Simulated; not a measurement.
# BH4 (doublet): correlated methods under varied settings at distance B1–H4 along a hydrogen transfer = 1.194 Å

Aim: run BH4 (doublet) at one geometry under a spread of methods and options, and see what each costs and gives.

Computed with an electronic-structure code, Gaussian basis. Level: the settings change from run to run.

7 further runs of the same task are left out: 4 that didn't finish, 3 set aside as unsound or not needed.

## (1) The geometry

The geometry derives from fragments relaxed apart (PBE0/def2-TZVP) and kept rigid, so it is no stationary point. A hydrogen atom is moved between rigid fragments.

5 atoms, charge 0, spin multiplicity 2.

Atoms are counted from 1 here; the program's logs count them from 0.

Bond lengths: B1–H2 1.193 Å, B1–H3 1.193 Å, B1–H4 1.193 Å. Angles: H2–B1–H3 120.0°, H2–B1–H4 120.0°, H3–B1–H4 120.0°.

Geometry (Å):

```csv
atom,x (Å),y (Å),z (Å)
B1,-0.16726,0.00000,0.00000
H2,-0.76399,1.03357,0.00000
H3,-0.76399,-1.03357,0.00000
H4,1.02621,0.00000,0.00000
H5,2.29574,0.00000,0.00000
```

## (2) CASCI(5,6)/6-31G

File in.yaml:

```yaml
crystal:
  periodic: [false, false, false]
  atoms:
    - {symbol: B, position_ang: [-0.167257, 0.000000, 0.000000]}
    - {symbol: H, position_ang: [-0.763990, 1.033571, 0.000000]}
    - {symbol: H, position_ang: [-0.763990, -1.033571, 0.000000]}
    - {symbol: H, position_ang: [1.026208, 0.000000, 0.000000]}
    - {symbol: H, position_ang: [2.295743, 0.000000, 0.000000]}
basis:
  gaussian: {orbitals: 6-31G}
magnetization: {spin_polarized: false, initial_magnetization: 1}
correlation: {active_space: {window: {electrons: 5, orbitals: 6}, fixed_orbitals: true}}
accuracy: high
```

The run is started by

```
$ dft run in.yaml --threads 1 --pin off --events-out ev --progress --plain --max-ram 2393MiB
```

Log:

```text
Functional definition: HF
  name "HF"
  cite "Fock, Z. Phys. 61, 126 (1930) doi:10.1007/BF01340294"
  parent pbe
  exchange = exact_x
  correlation = 0
404 factors; integrals over basis functions are off by at most 2.9e-9 eV
mean field evaluation 1: about -729.6418 eV, gradient 9.8e0 eV
mean field evaluation 2: about -729.6368 eV, gradient 9.8e0 eV
mean field evaluation 4: about -730.6570 eV, gradient 9.9e-1 eV
mean field evaluation 8: about -730.6746 eV, gradient 2.8e-5 eV
mean field -730.67462825 eV, -26.8517973192 hartree, gradient 7.6e-8 eV, S^2 0.750000; 0 other end points of the search recorded, 0 dependent functions left out
reference -730.67462825 eV, -26.8517973192 hartree; 5, 4 occupied and 12, 13 virtual orbitals, 404 factors
state -730.84143689 eV, -26.8579274235 hartree
Total energy: -730.84143689 eV, -26.8579274235 hartree
```

Wall time 0.09 s (1 thread of Arm Neoverse V2, shared host).

From the report: 76 determinants; active occupations 2.00, 1.99, 1.00, 0.00, 0.00, 0.00.

## (3) CCSDT(Q)/6-31G

Edit in.yaml of step 2 so:

```diff
@@ -10,4 +10,4 @@
   gaussian: {orbitals: 6-31G}
-magnetization: {spin_polarized: false, initial_magnetization: 1}
-correlation: {active_space: {window: {electrons: 5, orbitals: 6}, fixed_orbitals: true}}
-accuracy: high
+magnetization: {spin_polarized: true, initial_magnetization: 1}
+hamiltonian: {xc: {name: B3LYP}}
+correlation: {method: ccsdt_q, electrons: outside_noble_gas}
```

The command is unchanged.

Log, cut to the lines that bear on the results:

```text
Functional definition: B3LYP
  name "B3LYP"
  cite "Stephens, Devlin, Chabalowski & Frisch, J. Phys. Chem. 98, 11623 (1994) doi:10.1021/j100096a001"
  cite "Becke, Phys. Rev. A 38, 3098 (1988) doi:10.1103/PhysRevA.38.3098"
  cite "Lee, Yang & Parr, Phys. Rev. B 37, 785 (1988) doi:10.1103/PhysRevB.37.785"
  cite "Vosko, Wilk & Nusair, Can. J. Phys. 58, 1200 (1980) doi:10.1139/p80-159"
[...]
382 factors; integrals over basis functions are off by at most 2.0e-7 eV
[...]
mean field -737.36965110 eV, -27.0978348708 hartree, gradient 2.4e-6 eV, S^2 0.752422; 0 other end points of the search recorded, 0 dependent functions left out
1 core orbitals not correlated: weight in the atoms' cores, before any rotation towards them, 1.000 or more for the frozen orbitals, at most 0.000 for the correlated occupied ones
reference -730.59331118 eV, -26.8488089719 hartree; 4, 3 occupied and 12, 13 virtual orbitals, 382 factors
second order -1.59281941 eV of doubles, -0.08018733 eV of singles
cycle   1  -2.01165126 eV  change   -3.4e-1 eV  update   4.2e-2
[...]
cycle  11  -2.17702272 eV  change    2.2e-8 eV  update   6.9e-7
perturbative correction -0.00057221 eV, -0.0000210282 hartree
Total energy: -732.77090610 eV, -26.9288341093 hartree
```

It took 1.8 s on 1 thread of Arm Neoverse V2, shared host.

From the report: ⟨S²⟩ of the determinant 0.752 (pure doublet: 0.75); correlation -2.1776 eV; T1 0.017; largest double amplitude 0.05. The orbitals are Kohn-Sham ones, so correlation energy and T1 don't compare with those on Hartree-Fock orbitals.

## (4) NEVPT2(3,2)/6-31G

Edit in.yaml of step 3 so:

```diff
@@ -10,4 +10,3 @@
   gaussian: {orbitals: 6-31G}
-magnetization: {spin_polarized: true, initial_magnetization: 1}
-hamiltonian: {xc: {name: B3LYP}}
-correlation: {method: ccsdt_q, electrons: outside_noble_gas}
+magnetization: {spin_polarized: false, initial_magnetization: 1}
+correlation: {method: sc_nevpt2, electrons: valence, active_space: {window: {electrons: 3, orbitals: 2}}}
```

Same command.

Log:

```text
Functional definition: HF
  name "HF"
  cite "Fock, Z. Phys. 61, 126 (1930) doi:10.1007/BF01340294"
  parent pbe
  exchange = exact_x
  correlation = 0
254 factors; integrals over basis functions are off by at most 4.5e-4 eV
mean field evaluation 1: about -729.6418 eV, gradient 9.8e0 eV
mean field evaluation 2: about -729.6368 eV, gradient 9.8e0 eV
mean field evaluation 4: about -730.6570 eV, gradient 9.9e-1 eV
mean field evaluation 8: about -730.6746 eV, gradient 2.8e-5 eV
mean field -730.67460568 eV, -26.8517964897 hartree, gradient 1.6e-6 eV, S^2 0.750000; 0 other end points of the search recorded, 0 dependent functions left out
reference -730.67460568 eV, -26.8517964897 hartree; 5, 4 occupied and 12, 13 virtual orbitals, 254 factors
state -730.67460568 eV, -26.8517964897 hartree
state -730.67460568 eV, -26.8517964897 hartree; corrected -732.21282108 eV, -26.9083248631 hartree
WARN: 1 active orbitals are nearly empty or full. The corrections depend on them more than the energy does, and are more stable in an active space without them
Total energy: -732.21282108 eV, -26.9083248631 hartree
```

Wall time 0.12 s (1 thread of Arm Neoverse V2, shared host).

From the report: 1 determinant; active occupations 2.00, 1.00. The report marks this result as in doubt.

## (5) MRCISD+Q(5,3)/6-31G

Edit in.yaml of step 4 so:

```diff
@@ -11,2 +11,2 @@
 magnetization: {spin_polarized: false, initial_magnetization: 1}
-correlation: {method: sc_nevpt2, electrons: valence, active_space: {window: {electrons: 3, orbitals: 2}}}
+correlation: {method: fic_mrcisd_q, electrons: all, active_space: {window: {electrons: 5, orbitals: 3}, states: [{multiplicity: 2, weights: [1, 1]}]}}
```

Same command.

Log, cut to the lines that bear on the results:

```text
Functional definition: HF
  name "HF"
  cite "Fock, Z. Phys. 61, 126 (1930) doi:10.1007/BF01340294"
  parent pbe
[...]
382 factors; integrals over basis functions are off by at most 2.0e-7 eV
[...]
mean field -730.67462825 eV, -26.8517973190 hartree, gradient 1.6e-6 eV, S^2 0.750000; 0 other end points of the search recorded, 0 dependent functions left out
reference -730.67462825 eV, -26.8517973190 hartree; 5, 4 occupied and 12, 13 virtual orbitals, 382 factors
state -730.29765195 eV, -26.8379436955 hartree
state -721.72207290 eV, -26.5227969781 hartree
contracted CI cycle   1: correlation 0.00000000 eV, 0.0000000000 hartree, residual 1.15e1 eV
contracted CI cycle   2: correlation -2.29701448 eV, -0.0844137252 hartree, residual 2.12e0 eV
contracted CI cycle   3: correlation -2.38768235 eV, -0.0877457079 hartree, residual 4.73e-1 eV
contracted CI cycle   4: correlation -2.39212250 eV, -0.0879088805 hartree, residual 1.02e-1 eV
[...]
contracted CI cycle   3: correlation -2.77077814 eV, -0.1018242187 hartree, residual 7.52e-1 eV
contracted CI cycle   4: correlation -2.78574094 eV, -0.1023740912 hartree, residual 2.54e-1 eV
contracted CI cycle   5: correlation -2.78740096 eV, -0.1024350960 hartree, residual 7.92e-2 eV
contracted CI cycle   6: correlation -2.78756282 eV, -0.1024410443 hartree, residual 2.67e-2 eV
contracted CI cycle   7: correlation -2.78757909 eV, -0.1024416422 hartree, residual 8.50e-3 eV
contracted CI cycle   8: correlation -2.78758087 eV, -0.1024417076 hartree, residual 3.14e-3 eV
contracted CI cycle   9: correlation -2.78758115 eV, -0.1024417180 hartree, residual 1.23e-3 eV
contracted CI cycle  10: correlation -2.78758119 eV, -0.1024417193 hartree, residual 3.90e-4 eV
contracted CI cycle  11: correlation -2.78758120 eV, -0.1024417195 hartree, residual 1.24e-4 eV
state -721.72207290 eV, -26.5227969781 hartree; corrected -724.84203323 eV, -26.6374534056 hartree
WARN: 1 active orbitals are nearly empty or full. The corrections depend on them more than the energy does, and are more stable in an active space without them
Total energy: -728.83147804 eV, -26.7840627981 hartree
```

Run time: 0.27 s. Hardware: 1 thread of Arm Neoverse V2, shared host.

From the report: 2 determinants; active occupations (of the averaged states) 2.00, 1.50, 1.50. The report marks this result as in doubt.

## (6) CCSD(T) on UHF/STO-3G

File in.yaml:

```yaml
crystal:
  periodic: [false, false, false]
  atoms:
    - {symbol: B, position_ang: [-0.167257, 0.000000, 0.000000]}
    - {symbol: H, position_ang: [-0.763990, 1.033571, 0.000000]}
    - {symbol: H, position_ang: [-0.763990, -1.033571, 0.000000]}
    - {symbol: H, position_ang: [1.026208, 0.000000, 0.000000]}
    - {symbol: H, position_ang: [2.295743, 0.000000, 0.000000]}
basis:
  gaussian: {orbitals: STO-3G}
magnetization: {spin_polarized: true, initial_magnetization: 1}
correlation: {method: ccsd_t, electrons: outside_noble_gas}
```

Same command.

Log, cut to the lines that bear on the results:

```text
Functional definition: HF
  name "HF"
  cite "Fock, Z. Phys. 61, 126 (1930) doi:10.1007/BF01340294"
  parent pbe
[...]
113 factors; integrals over basis functions are off by at most 1.0e-5 eV
[...]
mean field -721.44888860 eV, -26.5127576405 hartree, gradient 3.1e-6 eV, S^2 0.755287; 0 other end points of the search recorded, 0 dependent functions left out
1 core orbitals not correlated: weight in the atoms' cores, before any rotation towards them, 1.000 or more for the frozen orbitals, at most 0.000 for the correlated occupied ones
reference -721.44888860 eV, -26.5127576405 hartree; 4, 3 occupied and 4, 5 virtual orbitals, 113 factors
second order -0.98915285 eV of doubles, -0.00000000 eV of singles
cycle   1  -1.29099223 eV  change   -3.0e-1 eV  update   4.0e-2
[...]
cycle   8  -1.45463671 eV  change   -3.5e-6 eV  update   4.4e-6
perturbative correction -0.00669825 eV, -0.0002461562 hartree
Total energy: -722.91022356 eV, -26.5664607099 hartree
```

It took 0.15 s on 1 thread of Arm Neoverse V2, shared host.

From the report: ⟨S²⟩ of the determinant 0.755 (pure doublet: 0.75); correlation -1.4613 eV; T1 0.004; largest double amplitude 0.06.

## (7) BCCD(T) on UHF/6-31G

Edit in.yaml of step 6 so:

```diff
@@ -9,4 +9,4 @@
 basis:
-  gaussian: {orbitals: STO-3G}
+  gaussian: {orbitals: 6-31G, point_charges: [{charge: -1.00, position_ang: [6.631, 0.506, -0.113]}]}
 magnetization: {spin_polarized: true, initial_magnetization: 1}
-correlation: {method: ccsd_t, electrons: outside_noble_gas}
+correlation: {method: bccd_t, electrons: valence}
```

Same command.

Log, cut to the lines that bear on the results:

```text
Functional definition: HF
  name "HF"
  cite "Fock, Z. Phys. 61, 126 (1930) doi:10.1007/BF01340294"
  parent pbe
[...]
254 factors; integrals over basis functions are off by at most 4.5e-4 eV
[...]
mean field -730.67761056 eV, -26.8519069169 hartree, gradient 2.6e-6 eV, S^2 0.755916; 1 other end points of the search recorded, 0 dependent functions left out
1 core orbitals not correlated: weight in the atoms' cores, before any rotation towards them, 1.000 or more for the frozen orbitals, at most 0.000 for the correlated occupied ones
reference -730.67761056 eV, -26.8519069169 hartree; 4, 3 occupied and 12, 13 virtual orbitals, 254 factors
second order -1.53713964 eV of doubles, -0.00000000 eV of singles
cycle   1  -1.87969229 eV  change   -3.4e-1 eV  update   4.0e-2
[...]
cycle   9  -2.02022595 eV  change   -1.8e-7 eV  update   3.1e-6
perturbative correction -0.02504571 eV, -0.0009204127 hartree
Total energy: -732.72288221 eV, -26.9270692639 hartree
```

Wall time 0.15 s (1 thread of Arm Neoverse V2, shared host).

From the report: ⟨S²⟩ of the determinant 0.756 (pure doublet: 0.75); correlation -2.0453 eV; largest double amplitude 0.05.

## (8) MRCISD+Q(relaxed)(7,5)/def2-SVP

Edit in.yaml of step 7 so:

```diff
@@ -9,4 +9,4 @@
 basis:
-  gaussian: {orbitals: 6-31G, point_charges: [{charge: -1.00, position_ang: [6.631, 0.506, -0.113]}]}
-magnetization: {spin_polarized: true, initial_magnetization: 1}
-correlation: {method: bccd_t, electrons: valence}
+  gaussian: {orbitals: def2-SVP, fitting: {mean_field: def2-universal-jkfit}}
+magnetization: {spin_polarized: false, initial_magnetization: 1}
+correlation: {method: fic_mrcisd_q_relaxed, electrons: outside_noble_gas, active_space: {window: {electrons: 7, orbitals: 5}}}
```

Same command.

Log, cut to the lines that bear on the results:

```text
Functional definition: HF
  name "HF"
  cite "Fock, Z. Phys. 61, 126 (1930) doi:10.1007/BF01340294"
  parent pbe
[...]
147 factors; integrals over basis functions are off by at most 4.2e-1 eV
[...]
mean field -730.51669249 eV, -26.8459932869 hartree, gradient 1.9e-6 eV, S^2 0.750000; 0 other end points of the search recorded, 0 dependent functions left out
reference -730.51669249 eV, -26.8459932869 hartree; 5, 4 occupied and 29, 30 virtual orbitals, 147 factors
state -730.90876798 eV, -26.8604017953 hartree
contracted CI cycle   1: correlation -0.00000000 eV, -0.0000000000 hartree, residual 1.41e1 eV
contracted CI cycle   2: correlation -2.77634433 eV, -0.1020287722 hartree, residual 2.77e0 eV
contracted CI cycle   3: correlation -2.88795815 eV, -0.1061305044 hartree, residual 9.47e-1 eV
contracted CI cycle   4: correlation -2.90180461 eV, -0.1066393526 hartree, residual 2.95e-1 eV
[...]
contracted CI cycle   3: correlation -2.90817568 eV, -0.1068734848 hartree, residual 9.09e-1 eV
contracted CI cycle   4: correlation -2.92050363 eV, -0.1073265288 hartree, residual 2.68e-1 eV
contracted CI cycle   5: correlation -2.92170252 eV, -0.1073705870 hartree, residual 8.43e-2 eV
contracted CI cycle   6: correlation -2.92180774 eV, -0.1073744540 hartree, residual 2.72e-2 eV
contracted CI cycle   7: correlation -2.92181992 eV, -0.1073749014 hartree, residual 8.96e-3 eV
contracted CI cycle   8: correlation -2.92182129 eV, -0.1073749519 hartree, residual 3.19e-3 eV
contracted CI cycle   9: correlation -2.92182148 eV, -0.1073749589 hartree, residual 1.15e-3 eV
state -730.88546568 eV, -26.8595454516 hartree; corrected -733.96062872 eV, -26.9725556089 hartree
state -730.90876798 eV, -26.8604017953 hartree; corrected -733.96148030 eV, -26.9725869041 hartree
the orbitals are reached from a further start. From the first start the search ends at -730.88546557 eV, -26.8595454477 hartree
Total energy: -733.96148030 eV, -26.9725869041 hartree
```

Wall time 0.63 s (1 thread of Arm Neoverse V2, shared host).

From the report: 28 determinants; active occupations 2.00, 2.00, 1.98, 1.00, 0.02.

## (9) BCCD(T)/def2-TZVP

File in.yaml:

```yaml
crystal:
  periodic: [false, false, false]
  atoms:
    - {symbol: B, position_ang: [-0.167257, 0.000000, 0.000000]}
    - {symbol: H, position_ang: [-0.763990, 1.033571, 0.000000]}
    - {symbol: H, position_ang: [-0.763990, -1.033571, 0.000000]}
    - {symbol: H, position_ang: [1.026208, 0.000000, 0.000000]}
    - {symbol: H, position_ang: [2.295743, 0.000000, 0.000000]}
basis:
  gaussian: {orbitals: def2-TZVP}
magnetization: {spin_polarized: true, initial_magnetization: 1}
hamiltonian: {xc: {name: PBE0}, pseudopotentials: {relativity: scalar}}
correlation: {method: bccd_t, electrons: outside_noble_gas}
output: {forces: true}
```

The command is unchanged.

Log, cut to the lines that bear on the results:

```text
Functional definition: PBE0
  name "PBE0"
  cite "Adamo & Barone, J. Chem. Phys. 110, 6158 (1999) doi:10.1063/1.478522"
  cite "Perdew, Burke & Ernzerhof, Phys. Rev. Lett. 77, 3865 (1996) doi:10.1103/PhysRevLett.77.3865"
  parent pbe
[...]
395 factors; integrals over basis functions are off by at most 1.2e-3 eV
[...]
mean field -736.43994046 eV, -27.0636686349 hartree, gradient 8.2e-6 eV, S^2 0.753445; 0 other end points of the search recorded, 0 dependent functions left out
1 core orbitals not correlated: weight in the atoms' cores, before any rotation towards them, 1.000 or more for the frozen orbitals, at most 0.000 for the correlated occupied ones
reference -731.41826740 eV, -26.8791255539 hartree; 4, 3 occupied and 50, 51 virtual orbitals, 395 factors
second order -3.11850454 eV of doubles, -0.10362824 eV of singles
cycle   1  -3.67055569 eV  change   -4.5e-1 eV  update   4.4e-2
[...]
cycle  11  -3.83079481 eV  change   -4.7e-7 eV  update   6.0e-7
perturbative correction -0.07439486 eV, -0.0027339606 hartree
[...]
Total energy: -735.32345707 eV, -27.0226386272 hartree
Relativity: scalar
Atom 0 at    -0.167257     0.000000     0.000000 Å, force    -0.978275     0.000000    -0.000000 eV/Å
Atom 1 at    -0.763990     1.033571     0.000000 Å, force     0.044057     0.019088     0.000000 eV/Å
Atom 2 at    -0.763990    -1.033571     0.000000 Å, force     0.044057    -0.019088    -0.000000 eV/Å
Atom 3 at     1.026208     0.000000     0.000000 Å, force     0.022109    -0.000000     0.000000 eV/Å
Atom 4 at     2.295743     0.000000     0.000000 Å, force     0.868053     0.000000    -0.000000 eV/Å
Dipole moment:    -0.117958    -0.000000     0.000000 e Å
```

Run time: 4.3 s. Hardware: 1 thread of Arm Neoverse V2, shared host; peak memory 0.28 GiB.

From the report: ⟨S²⟩ of the determinant 0.753 (pure doublet: 0.75); correlation -3.9052 eV; largest double amplitude 0.04.

## (10) All runs side by side

Where basis and cores are those of an earlier FCI/6-31G run (-732.7867 eV), and the state is the same kind, the miss against it is given. † marks a result that the program doubts.

```csv
level,correlated,functions,energy (eV),from FCI (meV),time
"CASCI(5,6)/6-31G",,17,-730.8414,1945.2,0.09 s
CCSDT(Q)/6-31G (on B3LYP orbitals),outside noble gas,17,-732.7709,15.8,1.8 s
"NEVPT2(3,2)/6-31G †",valence,17,-732.2128,,0.12 s
"MRCISD+Q(5,3)/6-31G (mean of several states) †",all,17,-728.8315,,0.27 s
CCSD(T) on UHF/STO-3G,outside noble gas,9,-722.9102,,0.15 s
BCCD(T) on UHF/6-31G (beside a point charge),valence,17,-732.7229,,0.15 s
"MRCISD+Q(relaxed)(7,5)/def2-SVP",outside noble gas,34,-733.9615,,0.63 s
"BCCD(T)/def2-TZVP (on PBE0 orbitals, relativity set)",outside noble gas,55,-735.3235,,4.3 s
```

## (11) What came out

```
quantity                                                        value
    runs                                                            8
quickest                                     CASCI(5,6)/6-31G, 0.09 s
 slowest  BCCD(T)/def2-TZVP (on PBE0 orbitals, relativity set), 4.3 s
```

In words: Total energies in different bases, with other cores or another treatment of relativity can't be set against each other. BCCD(T)/def2-TZVP (on PBE0 orbitals, relativity set) took 48 times as long as CASCI(5,6)/6-31G; the jobs differ in more than the method. Hartree-Fock, CASSCF and CASCI lack dynamic correlation by design. Cores frozen from Kohn-Sham orbitals shift the total energy.
